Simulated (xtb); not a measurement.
xtb input (GFN1-xTB):

```bash
xtb mol.xyz --gfn 1 --sp --chrg 0 --uhf 1
```
mol.xyz:
```
4

O     -1.04654174    -0.38868140    -0.00062933
C     -0.01375265     0.43909737     0.00455308
O      1.14788679     0.22368781    -0.00139048
H     -0.72824441    -1.31463559    -0.01116004
```

Output:

```
-----------------------------------------------------------
     |                   =====================                   |
     |                           x T B                           |
     |                   =====================                   |
     |                         S. Grimme                         |
     |          Mulliken Center for Theoretical Chemistry        |
     |                    University of Bonn                     |
      -----------------------------------------------------------

   xtb is free software: you can redistribute it and/or modify it under
   the terms of the GNU Lesser General Public License as published by
   the Free Software Foundation, either version 3 of the License, or
   (at your option) any later version.

   xtb is distributed in the hope that it will be useful,
   but WITHOUT ANY WARRANTY; without even the implied warranty of
   MERCHANTABILITY or FITNESS FOR A PARTICULAR PURPOSE.  See the
   GNU Lesser General Public License for more details.

   Cite this work as:
   * C. Bannwarth, E. Caldeweyher, S. Ehlert, A. Hansen, P. Pracht,
     J. Seibert, S. Spicher, S. Grimme, WIREs Comput. Mol. Sci., 2020, 11,
     e01493. DOI: 10.1002/wcms.1493

   for GFN2-xTB:
   * C. Bannwarth, S. Ehlert and S. Grimme., J. Chem. Theory Comput., 2019,
     15, 1652-1671. DOI: 10.1021/acs.jctc.8b01176
   for GFN1-xTB:
   * S. Grimme, C. Bannwarth, P. Shushkov, J. Chem. Theory Comput., 2017,
     13, 1989-2009. DOI: 10.1021/acs.jctc.7b00118
   for GFN0-xTB:
   * P. Pracht, E. Caldeweyher, S. Ehlert, S. Grimme, ChemRxiv, 2019, preprint.
     DOI: 10.26434/chemrxiv.8326202.v1
   for GFN-FF:
   * S. Spicher and S. Grimme, Angew. Chem. Int. Ed., 2020, 59, 15665-15673.
     DOI: 10.1002/anie.202004239

   for ALPB and GBSA implicit solvation:
   * S. Ehlert, M. Stahn, S. Spicher, S. Grimme, J. Chem. Theory Comput.,
     2021, 17, 4250-4261. DOI: 10.1021/acs.jctc.1c00471

   for ddCOSMO and CPCM-X implicit solvation:
   * M. Stahn, S. Ehlert, S. Grimme, J. Phys. Chem. A,
     2023, XX, XXXX-XXXX. DOI: 10.1021/acs.jpca.3c04382

   for DFT-D4:
   * E. Caldeweyher, C. Bannwarth and S. Grimme, J. Chem. Phys., 2017,
     147, 034112. DOI: 10.1063/1.4993215
   * E. Caldeweyher, S. Ehlert, A. Hansen, H. Neugebauer, S. Spicher,
     C. Bannwarth and S. Grimme, J. Chem. Phys., 2019, 150, 154122.
     DOI: 10.1063/1.5090222
   * E. Caldeweyher, J.-M. Mewes, S. Ehlert and S. Grimme, Phys. Chem. Chem. Phys.
     2020, 22, 8499-8512. DOI: 10.1039/D0CP00502A

   for sTDA-xTB:
   * S. Grimme and C. Bannwarth, J. Chem. Phys., 2016, 145, 054103.
     DOI: 10.1063/1.4959605

   in the mass-spec context:
   * V. Asgeirsson, C. Bauer and S. Grimme, Chem. Sci., 2017, 8, 4879.
     DOI: 10.1039/c7sc00601b
   * J. Koopman and S. Grimme, ACS Omega 2019, 4, 12, 15120-15133.
     DOI: 10.1021/acsomega.9b02011

   for metadynamics refer to:
   * S. Grimme, J. Chem. Theory Comput., 2019, 155, 2847-2862
     DOI: 10.1021/acs.jctc.9b00143

   for SPH calculations refer to:
   * S. Spicher and S. Grimme, J. Chem. Theory Comput., 2021, 17, 1701-1714
     DOI: 10.1021/acs.jctc.0c01306

   for ONIOM refer to:
   * C. Plett, A. Katbashev, S. Ehlert, S. Grimme, M. Bursch,
     Phys. Chem. Chem. Phys., 2023, 25, 17860-17868. DOI: 10.1039/D3CP02178E

   for DIPRO refer to:
   * J. Kohn, N. Gildemeister, S. Grimme, D. Fazzi, A. Hansen,
     J. Chem. Phys., 2023, just accepted.

   for PTB refer to:
   * S. Grimme, M. Mueller, A. Hansen, J. Chem. Phys., 2023, 158, 124111.
     DOI: 10.1063/5.0137838

   with help from (in alphabetical order)
   P. Atkinson, C. Bannwarth, F. Bohle, G. Brandenburg, E. Caldeweyher
   M. Checinski, S. Dohm, S. Ehlert, S. Ehrlich, I. Gerasimov, C. Hölzer
   A. Katbashev, J. Kohn, J. Koopman, C. Lavigne, S. Lehtola, F. März, M. Müller,
   F. Musil, H. Neugebauer, J. Pisarek, C. Plett, P. Pracht, F. Pultar,
   J. Seibert, P. Shushkov, S. Spicher, M. Stahn, M. Steiner, T. Strunk,
   J. Stückrath, T. Rose, and J. Unsleber

   ID    Z sym.   atoms
    1    8 O      1, 3
    2    6 C      2
    3    1 H      4

           -------------------------------------------------
          |                Calculation Setup                |
           -------------------------------------------------

           -------------------------------------------------
          |                 G F N 1 - x T B                 |
           -------------------------------------------------

        Reference                      10.1021/acs.jctc.7b00118
      * Hamiltonian:
        H0-scaling (s, p, d)           1.850000    2.250000    2.000000
        zeta-weighting                 0.000000
      * Dispersion:
        s8                             2.400000
        a1                             0.630000
        a2                             5.000000
        s9                             0.000000
      * Repulsion:
        kExp                           1.500000
        rExp                           1.000000
      * Coulomb:
        alpha                          2.000000
        third order                    atomic
        anisotropic                    false
      * Halogen bond correction:
        rad-scale                      1.300000
        damping                        0.440000

          ...................................................
          :                      SETUP                      :
          :.................................................:
          :  # basis functions                  14          :
          :  # atomic orbitals                  14          :
          :  # shells                            8          :
          :  # electrons                        17          :
          :  # halogen bonds                     0          :
          :  max. iterations                   250          :
          :  Hamiltonian                  GFN1-xTB          :
          :  restarted?                      false          :
          :  GBSA solvation                  false          :
          :  PC potential                    false          :
          :  electronic temp.          300.0000000     K    :
          :  accuracy                    1.0000000          :
          :  -> integral cutoff          0.2500000E+02      :
          :  -> integral neglect         0.1000000E-07      :
          :  -> SCF convergence          0.1000000E-05 Eh   :
          :  -> wf. convergence          0.2000000E-04 e    :
          :  Broyden damping             0.4000000          :
          :  net charge                          0          :
          :  unpaired electrons                  1          :
          ...................................................

 iter      E             dE          RMSdq      gap      omega  full diag
   1    -11.9808919 -0.119809E+02  0.755E+00    2.90       0.0  T
   2    -12.0390662 -0.581743E-01  0.435E+00    2.87       1.0  T
   3    -12.0433093 -0.424317E-02  0.231E+00    2.92       1.0  T
   4    -12.0466035 -0.329419E-02  0.255E-01    2.90       1.0  T
   5    -12.0468543 -0.250743E-03  0.267E-02    2.91       1.9  T
   6    -12.0468558 -0.153186E-05  0.931E-04    2.91      53.7  T
   7    -12.0468558 -0.189274E-09  0.607E-04    2.91      82.4  T
   8    -12.0468558 -0.110465E-09  0.148E-04    2.91     336.9  T
   9    -12.0468558 -0.923208E-10  0.185E-06    2.91   27067.7  T

   *** convergence criteria satisfied after 9 iterations ***

         #    Occupation            Energy/Eh            Energy/eV
      -------------------------------------------------------------
         1        2.0000           -0.8471914             -23.0533
       ...           ...                  ...                  ...
         3        2.0000           -0.7109013             -19.3446
         4        2.0000           -0.6549437             -17.8219
         5        2.0000           -0.6448610             -17.5476
         6        2.0000           -0.6319349             -17.1958
         7        2.0000           -0.5622898             -15.3007
         8        2.0000           -0.5619143             -15.2905
         9        1.0000           -0.3712795             -10.1030 (HOMO)
        10                         -0.2644522              -7.1961 (LUMO)
        11                         -0.1474390              -4.0120
        12                          0.2293044               6.2397
        13                          0.3024626               8.2304
        14                          0.7872381              21.4218
      -------------------------------------------------------------
                  HL-Gap            0.1068273 Eh            2.9069 eV
             Fermi-level           -0.3922314 Eh          -10.6732 eV

 SCC (total)                   0 d,  0 h,  0 min,  0.004 sec
 SCC setup                      ...        0 min,  0.000 sec (  2.289%)
 Dispersion                     ...        0 min,  0.000 sec (  0.785%)
 classical contributions        ...        0 min,  0.000 sec (  0.358%)
 integral evaluation            ...        0 min,  0.001 sec ( 26.060%)
 iterations                     ...        0 min,  0.001 sec ( 29.434%)
 molecular gradient             ...        0 min,  0.002 sec ( 36.455%)
 printout                       ...        0 min,  0.000 sec (  4.266%)

         :::::::::::::::::::::::::::::::::::::::::::::::::::::
         ::                     SUMMARY                     ::
         :::::::::::::::::::::::::::::::::::::::::::::::::::::
         :: total energy             -11.966749818485 Eh    ::
         :: gradient norm              0.038964968312 Eh/a0 ::
         :: HOMO-LUMO gap              2.906920121990 eV    ::
         ::.................................................::
         :: SCC energy               -12.046855785851 Eh    ::
         :: -> electrostatic           0.066561440432 Eh    ::
         :: repulsion energy           0.080617785677 Eh    ::
         :: dispersion energy         -0.000511818311 Eh    ::
         :: halogen bond corr.         0.000000000000 Eh    ::
         :: add. restraining           0.000000000000 Eh    ::
         :: total charge              -0.000000000000 e     ::
         :::::::::::::::::::::::::::::::::::::::::::::::::::::

           -------------------------------------------------
          |                Property Printout                |
           -------------------------------------------------

    * Orbital Energies and Occupations

         #    Occupation            Energy/Eh            Energy/eV
      -------------------------------------------------------------
         1        2.0000           -0.8471914             -23.0533
         2        2.0000           -0.8258772             -22.4733
         3        2.0000           -0.7109013             -19.3446
         4        2.0000           -0.6549437             -17.8219
         5        2.0000           -0.6448610             -17.5476
         6        2.0000           -0.6319349             -17.1958
         7        2.0000           -0.5622898             -15.3007
         8        2.0000           -0.5619143             -15.2905
         9        1.0000           -0.3712795             -10.1030 (HOMO)
        10                         -0.2644522              -7.1961 (LUMO)
        11                         -0.1474390              -4.0120
        12                          0.2293044               6.2397
        13                          0.3024626               8.2304
        14                          0.7872381              21.4218
      -------------------------------------------------------------
                  HL-Gap            0.1068273 Eh            2.9069 eV
             Fermi-level           -0.3922314 Eh          -10.6732 eV

  Mulliken/CM5 charges         n(s)   n(p)   n(d)
     1O    -0.47592 -0.66285   1.697  4.779  0.000
     2C     0.52435  0.58459   1.054  2.422  0.000
Note: The following floating-point exceptions are signalling: IEEE_DENORMAL
normal termination of xtb
     3O    -0.42878 -0.47242   1.731  4.697  0.000
     4H     0.38035  0.55068   0.620  0.000  0.000

Wiberg/Mayer (AO) data.
largest (>0.10) Wiberg bond orders for each atom

 ---------------------------------------------------------------------------
     #   Z sym  total        # sym  WBO       # sym  WBO       # sym  WBO
 ---------------------------------------------------------------------------
     1   8 O    2.137 --     2 C    1.192     4 H    0.816     3 O    0.130
     2   6 C    3.211 --     3 O    1.986     1 O    1.192
     3   8 O    2.141 --     2 C    1.986     1 O    0.130
     4   1 H    0.875 --     1 O    0.816
 ---------------------------------------------------------------------------

Topologies differ in total number of bonds
Writing topology from bond orders to xtbtopo.mol

 dipole moment from electron density (au)
     X       Y       Z
  -0.5269  -0.7156  -0.0057  total (Debye):    2.259

           -------------------------------------------------
          | TOTAL ENERGY              -11.966749818485 Eh   |
          | GRADIENT NORM               0.038964968312 Eh/α |
          | HOMO-LUMO GAP               2.906920121990 eV   |
           -------------------------------------------------

------------------------------------------------------------------------
------------------------------------------------------------------------
 total:
 SCF:
```
